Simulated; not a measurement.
ZrN (rock salt, space group No. 225), PBE (plane waves, PAW), all energies at zero smearing, with the estimated change up to a 700 eV cutoff added, with one set of potentials and settings (totals compare only within such a set). Cell of 2 atoms (1 Zr, 1 N): -4571.315 eV.

```
element                reference phase  E (eV/atom)
-------  -----------------------------  -----------
Zr       P6_3/mmc, 2 atoms in the cell   -4183.8362
N            Pa-3, 8 atoms in the cell    -384.0325
```

Formation energy per atom, worked out: (-4571.315 − 1×(-4183.8362) − 1×(-384.0325))/2 = -1.723 eV/atom (-166 kJ per mol of atoms), at 0 K, without zero-point energy or fitted corrections.

Measured, for comparison: ΔH_f (eV/atom) -1.89 [room temperature; 298 K; as given in Rico Friedrich, Stefano Curtarolo, The Journal of Chemical Physics (2024), arXiv:2310.18187] against -1.72. The calculation is for a static lattice.

Space group Fm-3m (rock salt). Symmetry was held in the PBE relaxation; of distortions, only those at the zone centre were tested. The run is not spin-polarised. The references are the lowest solids computed at this level, not always the standard phases (solids in place of the gases).

Potentials: the later of the program's two PAW sets.
